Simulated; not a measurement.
In PBE (plane waves, PAW), Al in the fcc (Cu type) structure (Fm-3m) relaxes to a = 4.040 Å. Al has 12 nearest neighbours from 2.86 Å (cuboctahedral).

Electronic character: metallic (no gap).

The bulk modulus is 77.8 GPa. The relaxed-ion elastic constants in GPa are C11 = 114, C12 = 59.9, C44 = 37.2. The elastic constants imply a Debye temperature near 454 K.

Measured, for comparison: a (Å) 4.018 [static lattice; 0 K; as given in Daniel Mejia-Rodriguez, S. B. Trickey, Physical review. B. (2018), arXiv:1807.09216] against 4.040; B₀ (GPa) 80.8 [static lattice; 0 K; as given in H. Levämäki, M. P. J. Punkkinen, K. Kokko et al., Physical Review B (2014), arXiv:1402.3671] against 77.8; C11 (GPa) 114 [0 K or low temperature; 0 K; as given in Changle Li, Song Lu, Levente Vitos, Scripta Materialia (2021), arXiv:2102.01972] against 114. The calculation is for a static lattice.

The cell was relaxed with PBE under the symmetry of its start. As this level gives no gap, shear constants depend on the k-mesh and smearing (Fermi–Dirac, 0.1 eV here).

Potentials: the later of the program's two PAW sets.
